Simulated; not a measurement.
### Question
Si₂W (MoSi2 or CaC2 type, space group No. 139) is relaxed with r²SCAN (plane waves, PAW). What lattice parameters of the conventional cell result?

### Answer
a = 3.212 Å, c = 7.807 Å.

### Question
Give the free coordinates with the occupied sites.

### Answer
In one choice of origin and axes:

```csv
atom,site,symmetry,x,y,z
Si,4e,4mm,0.0000,0.0000,0.3348
W,2a,4/mmm,0.0000,0.0000,0.0000
```

### Question
Is it a metal or does it have a gap at this level?

### Answer
No gap at this level.

Measured, for comparison: a (Å) 3.214 [temperature not stated; as given in Orest Pavlosiuk, Przemysław Wojciech Swatek, Jian-Ping Wang et al., Physical review. B. (2022), arXiv:2202.05362] against 3.212; c (Å) 7.831 [temperature not stated; as given in Orest Pavlosiuk, Przemysław Wojciech Swatek, Jian-Ping Wang et al., Physical review. B. (2022), arXiv:2202.05362] against 7.807. The calculation is for a static lattice.

Space group I4/mmm (MoSi2 or CaC2 type). The cell was relaxed with r²SCAN under the symmetry of its start; of distortions, only those at the zone centre were tested. No spin polarisation was allowed. Spin–orbit coupling is left out wherever it is not named.

Potentials: the earlier of the program's two PAW sets. The files were generated under PBE; for other functionals the program regenerates the frozen cores, and for LDA and PBEsol the local potential too.
